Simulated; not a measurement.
# AlH₂+ (triplet): wave-function methods side by side at distance Al1–H2 = 3.875 Å, cc-pVTZ

How much of the correlation energy of AlH₂+ (triplet) does each wave-function method recover here?

Program: an electronic-structure code, Gaussian basis. Level of theory: cc-pVTZ, core rule «outside noble gas», up to 5 orbitals frozen. These are calculated values, not measurements.

To be run: UHF; CCSD(T) on ROHF; CCSD(T) on UHF; BCCD(T) on ROHF; CISD; CCSDT(Q) on ROHF; CCSDT(Q) on UHF; CASSCF and MRCISD+Q, 4 electrons in 4 orbitals; CASSCF and NEVPT2, 4 electrons in 4 orbitals; CASSCF and MRCISD+Q, 4 electrons in 6 orbitals; CASSCF and NEVPT2, 4 electrons in 6 orbitals; Full CI.

19 further runs of the same task are left out: 4 for a known fault of the program, 9 that didn't finish, 6 set aside as unsound or not needed.

## 1. The geometry

The geometry derives from a PBE0/def2-TZVP stationary point (not a proven minimum). One bond is set to the value named and the two fragments are kept rigid.

3 atoms, charge 1, spin multiplicity 3.

Atoms are counted from 1 here; the program's logs count them from 0.

Bond lengths: Al1–H3 1.722 Å.

Geometry (Å):

```
Al    0.0000   -0.0391   -0.1659
H     0.0000    1.9850    3.1385
H     0.0000   -0.9387    1.3027
```

In the tables R marks a restricted open-shell determinant and U an unrestricted one; 'pair' is the active space of 4 electrons in 4 orbitals; 'valence' is the active space of 4 electrons in 6 orbitals; energies count from the table's Hartree-Fock row.

## 2. UHF

in.yaml reads:

```yaml
crystal:
  periodic: [false, false, false]
  atoms:
    - {symbol: Al, position_ang: [0.000000, -0.039087, -0.165906]}
    - {symbol: H, position_ang: [0.000000, 1.984982, 3.138450]}
    - {symbol: H, position_ang: [0.000000, -0.938666, 1.302685]}
basis:
  gaussian: {orbitals: cc-pVTZ}
total_charge: 1
magnetization: {spin_polarized: true, initial_magnetization: 2}
hamiltonian: {xc: hf}
output: {orbitals: {seedname: orbitals}}
```

On the command line:

```bash
dft run in.yaml --threads 1 --pin off --events-out ev --progress --plain --max-ram 2393MiB
```

Output:

```text
Functional definition: HF
  name "HF"
  cite "Fock, Z. Phys. 61, 126 (1930) doi:10.1007/BF01340294"
  parent pbe
  exchange = exact_x
  correlation = 0
462 factors; their error is unknown
mean field evaluation 1: about -6603.1810 eV, gradient 6.5e0 eV
mean field evaluation 2: about -6603.8078 eV, gradient 2.5e0 eV
mean field evaluation 4: about -6603.9445 eV, gradient 2.1e-1 eV
mean field evaluation 8: about -6604.0377 eV, gradient 1.7e-4 eV
mean field -6604.03768480 eV, -242.6939085387 hartree, gradient 1.7e-5 eV, S^2 2.045662; 0 other end points of the search recorded, 0 dependent functions left out
reference -6604.03768480 eV, -242.6939085387 hartree; 8, 6 occupied and 54, 56 virtual orbitals, 462 factors
Total energy: -6604.03768480 eV, -242.6939085387 hartree
```

Wall time 0.3 s (1 thread of Intel Xeon Platinum 8259CL at 2.50GHz, shared host).

From the report: ⟨S²⟩ of the determinant 2.046 (pure triplet: 2.00).

## 3. CCSD(T) on ROHF

in.yaml, as its differences from that of step 2:

```diff
@@ -9,4 +9,4 @@
 total_charge: 1
-magnetization: {spin_polarized: true, initial_magnetization: 2}
-hamiltonian: {xc: hf}
-output: {orbitals: {seedname: orbitals}}
+magnetization: {spin_polarized: false, initial_magnetization: 2}
+correlation: {method: ccsd_t, electrons: outside_noble_gas}
+output: {forces: true}
```

Same command.

Output, shortened:

```text
Functional definition: HF
  name "HF"
  cite "Fock, Z. Phys. 61, 126 (1930) doi:10.1007/BF01340294"
  parent pbe
[...]
358 factors; integrals over basis functions are off by at most 9.0e-4 eV
[...]
mean field -6603.85983481 eV, -242.6873726723 hartree, gradient 2.1e-6 eV, S^2 2.000000; 0 other end points of the search recorded, 0 dependent functions left out
[...]
5 core orbitals not correlated: weight in the atoms' cores, before any rotation towards them, 1.000 or more for the frozen orbitals, at most 0.000 for the correlated occupied ones
reference -6603.85983481 eV, -242.6873726723 hartree; 3, 1 occupied and 54, 56 virtual orbitals, 358 factors
second order -0.98479997 eV of doubles, -0.05400484 eV of singles
cycle   1  -1.25877165 eV  change   -2.2e-1 eV  update   5.2e-2
[...]
cycle  12  -1.43827190 eV  change    2.0e-7 eV  update   1.2e-6
perturbative correction -0.02594538 eV, -0.0009534750 hartree
[...]
Total energy: -6605.32405209 eV, -242.7411816647 hartree
Atom 0 at     0.000000    -0.039087    -0.165906 Å, force     0.000000    -0.393425     0.704318 eV/Å
Atom 1 at     0.000000     1.984982     3.138450 Å, force     0.000000    -0.010209    -0.025499 eV/Å
Atom 2 at     0.000000    -0.938666     1.302685 Å, force     0.000000     0.403634    -0.678819 eV/Å
Dipole moment:    -0.000000    -0.050939    -0.288635 e Å
```

It took 4 s on 1 thread of Intel Xeon Platinum 8259CL at 2.50GHz, shared host.

From the report: correlation -1.4642 eV; T1 0.050; largest double amplitude 0.09.

## 4. CCSD(T) on UHF

in.yaml, as its differences from that of step 3:

```diff
@@ -9,3 +9,3 @@
 total_charge: 1
-magnetization: {spin_polarized: false, initial_magnetization: 2}
+magnetization: {spin_polarized: true, initial_magnetization: 2}
 correlation: {method: ccsd_t, electrons: outside_noble_gas}
```

Launched as before.

Output, shortened:

```text
Functional definition: HF
  name "HF"
  cite "Fock, Z. Phys. 61, 126 (1930) doi:10.1007/BF01340294"
  parent pbe
[...]
358 factors; integrals over basis functions are off by at most 9.0e-4 eV
[...]
mean field -6604.03784814 eV, -242.6939145416 hartree, gradient 2.9e-6 eV, S^2 2.045662; 0 other end points of the search recorded, 0 dependent functions left out
5 core orbitals not correlated: weight in the atoms' cores, before any rotation towards them, 1.000 or more for the frozen orbitals, at most 0.000 for the correlated occupied ones
reference -6604.03784814 eV, -242.6939145416 hartree; 3, 1 occupied and 54, 56 virtual orbitals, 358 factors
second order -0.89302653 eV of doubles, -0.00000000 eV of singles
cycle   1  -1.10022080 eV  change   -2.1e-1 eV  update   5.0e-2
[...]
cycle  12  -1.27179264 eV  change    7.6e-7 eV  update   1.2e-6
perturbative correction -0.01686493 eV, -0.0006197748 hartree
[...]
Total energy: -6605.32650571 eV, -242.7412718338 hartree
Atom 0 at     0.000000    -0.039087    -0.165906 Å, force    -0.000000    -0.392705     0.703094 eV/Å
Atom 1 at     0.000000     1.984982     3.138450 Å, force    -0.000000    -0.010187    -0.025470 eV/Å
Atom 2 at     0.000000    -0.938666     1.302685 Å, force    -0.000000     0.402891    -0.677624 eV/Å
Dipole moment:    -0.000000    -0.050999    -0.288547 e Å
```

Wall time 3.3 s (1 thread of Intel Xeon Platinum 8259CL at 2.50GHz, shared host).

From the report: ⟨S²⟩ of the determinant 2.046 (pure triplet: 2.00); correlation -1.2887 eV; T1 0.023; largest double amplitude 0.09.

## 5. BCCD(T) on ROHF

in.yaml, as its differences from that of step 4:

```diff
@@ -9,4 +9,3 @@
 total_charge: 1
-magnetization: {spin_polarized: true, initial_magnetization: 2}
-correlation: {method: ccsd_t, electrons: outside_noble_gas}
-output: {forces: true}
+magnetization: {spin_polarized: false, initial_magnetization: 2}
+correlation: {method: bccd_t, electrons: outside_noble_gas}
```

Launched as before.

Output, shortened:

```text
Functional definition: HF
  name "HF"
  cite "Fock, Z. Phys. 61, 126 (1930) doi:10.1007/BF01340294"
  parent pbe
[...]
358 factors; integrals over basis functions are off by at most 9.0e-4 eV
[...]
mean field -6603.85983481 eV, -242.6873726723 hartree, gradient 2.1e-6 eV, S^2 2.000000; 0 other end points of the search recorded, 0 dependent functions left out
[...]
5 core orbitals not correlated: weight in the atoms' cores, before any rotation towards them, 1.000 or more for the frozen orbitals, at most 0.000 for the correlated occupied ones
reference -6603.85983481 eV, -242.6873726723 hartree; 3, 1 occupied and 54, 56 virtual orbitals, 358 factors
second order -0.98479997 eV of doubles, -0.05400484 eV of singles
cycle   1  -1.28191576 eV  change   -2.4e-1 eV  update   5.3e-2
[...]
cycle  11  -1.44521006 eV  change    1.7e-6 eV  update   2.7e-6
perturbative correction -0.01990172 eV, -0.0007313746 hartree
Total energy: -6605.32494658 eV, -242.7412145368 hartree
```

It took 1.6 s on 1 thread of Intel Xeon Platinum 8259CL at 2.50GHz, shared host.

From the report: correlation -1.4651 eV; largest double amplitude 0.09.

## 6. CISD

in.yaml, as its differences from that of step 5:

```diff
@@ -10,2 +10,2 @@
 magnetization: {spin_polarized: false, initial_magnetization: 2}
-correlation: {method: bccd_t, electrons: outside_noble_gas}
+correlation: {active_space: {ras: {orbitals: [1, 2, 54], electrons: 4, max_holes: 2, max_particles: 2}, fixed_orbitals: true}}
```

The command is unchanged.

Output:

```text
Functional definition: HF
  name "HF"
  cite "Fock, Z. Phys. 61, 126 (1930) doi:10.1007/BF01340294"
  parent pbe
  exchange = exact_x
  correlation = 0
358 factors; integrals over basis functions are off by at most 9.0e-4 eV
mean field evaluation 1: about -6603.1597 eV, gradient 6.4e0 eV
mean field evaluation 2: about -6603.1611 eV, gradient 6.4e0 eV
mean field evaluation 4: about -6603.7936 eV, gradient 1.1e0 eV
mean field evaluation 8: about -6603.8589 eV, gradient 1.5e-1 eV
mean field evaluation 16: about -6603.8598 eV, gradient 2.1e-6 eV
mean field -6603.85983481 eV, -242.6873726723 hartree, gradient 2.1e-6 eV, S^2 2.000000; 0 other end points of the search recorded, 0 dependent functions left out
reference -6603.85983481 eV, -242.6873726723 hartree; 8, 6 occupied and 54, 56 virtual orbitals, 358 factors
state -6605.29352625 eV, -242.7400598611 hartree
Total energy: -6605.29352625 eV, -242.7400598611 hartree
```

It took 1.1 s on 1 thread of Intel Xeon Platinum 8259CL at 2.50GHz, shared host.

From the report: 19,935 determinants.

## 7. CCSDT(Q) on ROHF

in.yaml, as its differences from that of step 6:

```diff
@@ -10,2 +10,2 @@
 magnetization: {spin_polarized: false, initial_magnetization: 2}
-correlation: {active_space: {ras: {orbitals: [1, 2, 54], electrons: 4, max_holes: 2, max_particles: 2}, fixed_orbitals: true}}
+correlation: {method: ccsdt_q, electrons: outside_noble_gas}
```

The command is unchanged.

Output, shortened:

```text
Functional definition: HF
  name "HF"
  cite "Fock, Z. Phys. 61, 126 (1930) doi:10.1007/BF01340294"
  parent pbe
[...]
663 factors; integrals over basis functions are off by at most 1.8e-7 eV
[...]
mean field -6603.85984032 eV, -242.6873728749 hartree, gradient 1.8e-6 eV, S^2 2.000000; 0 other end points of the search recorded, 0 dependent functions left out
[...]
5 core orbitals not correlated: weight in the atoms' cores, before any rotation towards them, 1.000 or more for the frozen orbitals, at most 0.000 for the correlated occupied ones
reference -6603.85984032 eV, -242.6873728749 hartree; 3, 1 occupied and 54, 56 virtual orbitals, 663 factors
second order -0.98480644 eV of doubles, -0.05400482 eV of singles
cycle   1  -1.25876502 eV  change   -2.2e-1 eV  update   5.4e-2
[...]
cycle  15  -1.47258235 eV  change   -2.1e-7 eV  update   2.7e-7
perturbative correction -0.00000989 eV, -0.0000003636 hartree
Total energy: -6605.33243257 eV, -242.7414896418 hartree
```

Wall time 13 s (1 thread of Intel Xeon Platinum 8259CL at 2.50GHz, shared host); peak memory 0.34 GiB.

From the report: correlation -1.4726 eV; T1 0.052; largest double amplitude 0.10.

## 8. CCSDT(Q) on UHF

in.yaml, as its differences from that of step 7:

```diff
@@ -9,3 +9,3 @@
 total_charge: 1
-magnetization: {spin_polarized: false, initial_magnetization: 2}
+magnetization: {spin_polarized: true, initial_magnetization: 2}
 correlation: {method: ccsdt_q, electrons: outside_noble_gas}
```

The command is unchanged.

Output, shortened:

```text
Functional definition: HF
  name "HF"
  cite "Fock, Z. Phys. 61, 126 (1930) doi:10.1007/BF01340294"
  parent pbe
[...]
663 factors; integrals over basis functions are off by at most 1.8e-7 eV
[...]
mean field -6604.03785357 eV, -242.6939147411 hartree, gradient 4.8e-6 eV, S^2 2.045662; 0 other end points of the search recorded, 0 dependent functions left out
5 core orbitals not correlated: weight in the atoms' cores, before any rotation towards them, 1.000 or more for the frozen orbitals, at most 0.000 for the correlated occupied ones
reference -6604.03785357 eV, -242.6939147411 hartree; 3, 1 occupied and 54, 56 virtual orbitals, 663 factors
second order -0.89303205 eV of doubles, -0.00000000 eV of singles
cycle   1  -1.10021548 eV  change   -2.1e-1 eV  update   5.1e-2
[...]
cycle  15  -1.29580656 eV  change   -3.3e-7 eV  update   2.5e-7
perturbative correction -0.00000802 eV, -0.0000002948 hartree
Total energy: -6605.33366815 eV, -242.7415350487 hartree
```

Run time: 12 s. Hardware: 1 thread of Intel Xeon Platinum 8259CL at 2.50GHz, shared host; peak memory 0.33 GiB.

From the report: ⟨S²⟩ of the determinant 2.046 (pure triplet: 2.00); correlation -1.2958 eV; T1 0.023; largest double amplitude 0.09.

(Part 1 of 2 ends here.)
